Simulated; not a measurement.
## Data sheet: V (DFT)

V:
Space group Im-3m (No. 229); a = b = c = 2.9839 Å, α = β = γ = 90.00°

```json
[
 {"atom": "V", "site": "2a", "symmetry": "m-3m", "x": "0.0000", "y": "0.0000", "z": "0.0000"}
]
```
(The calculation used a cell of 1 atom; values per cell refer to that cell.)

Space group Im-3m (No. 229), bcc (W type); conventional cell a = 2.9839 Å, b = 2.9839 Å, c = 2.9839 Å, α = 90.00°, β = 90.00°, γ = 90.00°.

Method: r²SCAN (plane waves, PAW). Geometry: relaxed at this level of theory. Other levels are named where they apply.

### Cell and energy

- Volume per atom: 13.28 Å³
- Density: 6.37 g/cm³

### Electronic structure

Electronic character: metallic (no gap)
Density of states at the Fermi level: 1.7 states/eV per atom (mean over ±0.08 eV)

### Mechanics

- Bulk modulus (Birch–Murnaghan fit): 192 GPa
- Pressure derivative B′: 3.7
- Elastic constants (relaxed ions, GPa): C11 = 278, C12 = 151, C44 = 15.1
- Mechanical stability: stable (all eigenvalues of C positive)
- Hill bulk and shear moduli: 193 and 28.0 GPa
- Young's modulus: 80.2 GPa
- Poisson's ratio: 0.43
- Debye temperature from the elastic constants: 300 K

Measured values beside these (the calculation is for a static lattice, so differences also hold thermal and zero-point effects unless the basis says static lattice):

| quantity | measured | r²SCAN | basis and source |
|---|---|---|---|
| a (Å) | 3.021 | 2.984 | static lattice; 0 K; static lattice: zero-point anharmonic expansion removed; as given in Daniel Mejia-Rodriguez, S. B. Trickey, Physical review. B. (2018), arXiv:1807.09216 |
| B₀ (GPa) | 161 | 192 | static lattice; 0 K; corrected for temperature and zero-point phonon effects; as given in H. Levämäki, M. P. J. Punkkinen, K. Kokko et al., Physical Review B (2014), arXiv:1402.3671 |
| C11 (GPa) | 232 | 278 | 0 K or low temperature; 0 K; extrapolated to 0 K; zero-point effects included; as given in Rui Wang, Xiaoxiao Ma, Linfeng Zhang et al., Physical Review Materials (2022), arXiv:2209.12322 |
| C12 (GPa) | 119 | 151 | 0 K or low temperature; 0 K; extrapolated to 0 K; zero-point effects included; as given in Rui Wang, Xiaoxiao Ma, Linfeng Zhang et al., Physical Review Materials (2022), arXiv:2209.12322 |
| C44 (GPa) | 46.0 | 15.1 | 0 K or low temperature; 0 K; extrapolated to 0 K; zero-point effects included; as given in Rui Wang, Xiaoxiao Ma, Linfeng Zhang et al., Physical Review Materials (2022), arXiv:2209.12322 |

The r²SCAN relaxation kept the symmetry of its start. No spin polarisation was allowed. As this level gives no gap, shear constants depend on the k-mesh and smearing (Fermi–Dirac, 0.1 eV here). On the denser mesh and wider smearing of the elastic run this cell carries a stress of 0.4 GPa.

Potentials: the earlier of the program's two PAW sets. The files were generated under PBE; for other functionals the program regenerates the frozen cores, and for LDA and PBEsol the local potential too.
